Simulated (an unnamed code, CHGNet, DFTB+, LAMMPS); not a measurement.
**hcp Zr, elastic constant C33**

Reference value: 172 GPa (measured, 4 K, zero-point motion not removed; as tabulated in Clouet (2012), arXiv:1210.1082).

```tsv
level (code)	value (GPa)	cell (Å³/atom)	difference (%)
COMB comb (LAMMPS)	170	22.76	-1.2
COMB comb3 (LAMMPS)	174	23.28	+1.2
GFN1-xTB as cut by DFTB+	51.6	41.08	-70
CHGNet 0.3.0	109	23.45	-37
LDA (unnamed code)	178	21.78	+3.5
PBE (unnamed code)	162	23.39	-5.8
PBEsol (unnamed code)	172	22.46	0.0
r²SCAN (unnamed code)	166	23.50	-3.5
HSE06 (unnamed code)	174	23.49	+1.2
```

Once the reference is moved by up to 5.0 % (a margin picked here for doubts on the reference and the settings, and for temperature and zero-point motion) and values within 1.7 % count as equal, the nearest can be PBEsol (0.0 %), COMB comb (-1.2 %), COMB comb3 (+1.2 %), HSE06 (+1.2 %), LDA (+3.5 %), r²SCAN (-3.5 %) or PBE (-5.8 %). Of all the levels in the table, GFN1-xTB as cut by DFTB+ (-70 %) misses by most. Within 20 %: COMB comb, COMB comb3, LDA, PBE, PBEsol, r²SCAN, HSE06.

The measured value isn't corrected to a static lattice, so vibrations enter the comparison.  GFN1-xTB as cut by DFTB+: the relaxed volume lies over a fifth from the starting cell. GFN1-xTB as cut by DFTB+: the method was fitted mainly to molecules. GFN1-xTB as cut by DFTB+: codes differ in how they cut the long-range tail of xTB's charge interaction in a crystal, so the value belongs to this code. HSE06: hybrids on metals are sensitive to the k mesh. HSE06: the run warned that the count of filled bands differs between k points. Each level is taken at its own relaxed cell. Cutoffs and k meshes differ between the levels. The unnamed code's density-functional and Hartree–Fock values are scalar-relativistic unless marked +SOC, with PAW data made under PBE.

Empirical potentials (COMB comb, COMB comb3) are fitted to chosen data: where that held the value shown, agreement is built in, and what lay outside the fit can be far off. Machine-learned potentials (CHGNet 0.3.0) are trained on DFT data, here PBE and PBE+U, yet its C33 (109 GPa) lies far below the PBE value (162 GPa): such training doesn't ensure good elastic constants.

Differences are worked out from the printed values.

The unnamed code is an electronic-structure program.
